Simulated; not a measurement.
## YPt3: computed property card

YPt$_{3}$:
```cif
data_Pt3Y
_chemical_formula_sum 'Pt3 Y1'
_space_group_name_H-M_alt 'Pm-3m'
_space_group_IT_number 221
_space_group_name_Hall '-P 4 2 3'
_cell_length_a 4.09592
_cell_length_b 4.09592
_cell_length_c 4.09592
_cell_angle_alpha 90.000
_cell_angle_beta 90.000
_cell_angle_gamma 90.000
loop_
_atom_site_label
_atom_site_type_symbol
_atom_site_symmetry_multiplicity
_atom_site_Wyckoff_symbol
_atom_site_fract_x
_atom_site_fract_y
_atom_site_fract_z
_atom_site_occupancy
Pt1 Pt 3 c 0.00000 0.50000 0.50000 1
Y1 Y 1 a 0.00000 0.00000 0.00000 1
```

Space group Pm-3m (No. 221), Cu3Au type; conventional cell a = 4.096 Å, b = 4.096 Å, c = 4.096 Å, α = 90.00°, β = 90.00°, γ = 90.00°.

Method: plane-wave PAW r²SCAN. Structure relaxed to zero pressure with the same functional. Other levels are named where they apply.

**Cell and energy**

Volume per atom: 17.18 Å³
Density: 16.29 g/cm³
Formation energy from the elements (no fitted shifts): -103 kJ/mol of atoms

**Electronic structure**

* **Electronic character**: metallic (no gap)
* **Density of states at the Fermi level**: 0.72 states/eV per atom (mean over ±0.08 eV)
* **Gap with spin–orbit coupling**: none (metallic)

**Mechanics**

- Bulk modulus (Birch–Murnaghan fit) = 185 GPa
- Pressure derivative B′ = 5.0

**Charges**

Bader charges: Pt -0.60, Y +1.80 e

Measured values beside these (the calculation is for a static lattice, so differences also hold thermal and zero-point effects unless the basis says static lattice):

```tsv
quantity	measured	r²SCAN	basis and source
ΔH_f (eV/atom)	-0.90	-1.07	room temperature; 298 K; as given in Amanda Wang, Ryan Kingsbury, Matthew McDermott et al., Scientific Reports (2021), doi:10.1038/s41598-021-94550-5
```

The workflow started from an entry of the Crystallography Open Database (COD). Its standing as an ambient phase is unchecked. The cell was relaxed with r²SCAN under the symmetry of its start; its stability against distortions is not shown here. The run is not spin-polarised. The references are the lowest solids computed at this level, not always the standard phases. Scalar-relativistic: spin–orbit coupling is off unless named, which matters more the heavier the elements.

Potentials: the later of the program's two PAW sets.
